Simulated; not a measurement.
With r²SCAN in a plane-wave PAW code, Ga2O3 in the monoclinic phase (C2/m; Pearson symbol mS20) relaxes to a = 12.254 Å, b = 3.039 Å, c = 5.808 Å, β = 103.8°. Ga on 4i has 6 nearest neighbours from 1.94 Å (octahedral); Ga on 4i has 4 nearest neighbours from 1.83 Å (tetrahedral); O on 4i has 3 nearest neighbours from 1.84 Å (trigonal planar). Against the elements it lies at -2.06 eV/atom, with no fitted shifts.

The Kohn–Sham gap is 3.03 eV (indirect).

Measured, for comparison: gap (eV) 4.85 [ARPES, indirect, as cited; room temperature; as given in Kelsey A. Mengle, Guangsha Shi, Dylan Bayerl et al., Applied Physics Letters (2016), arXiv:1902.02681] against 3.03 (no spin–orbit coupling). The calculation is for a static lattice.

The r²SCAN relaxation kept the symmetry of its start. The references are the lowest solids computed at this level, not always the standard phases (solids in place of the gases). Scalar-relativistic: spin–orbit coupling is off unless named, which matters more the heavier the elements.

Potentials: the earlier of the program's two PAW sets. The files were generated under PBE; for other functionals the program regenerates the frozen cores, and for LDA and PBEsol the local potential too.
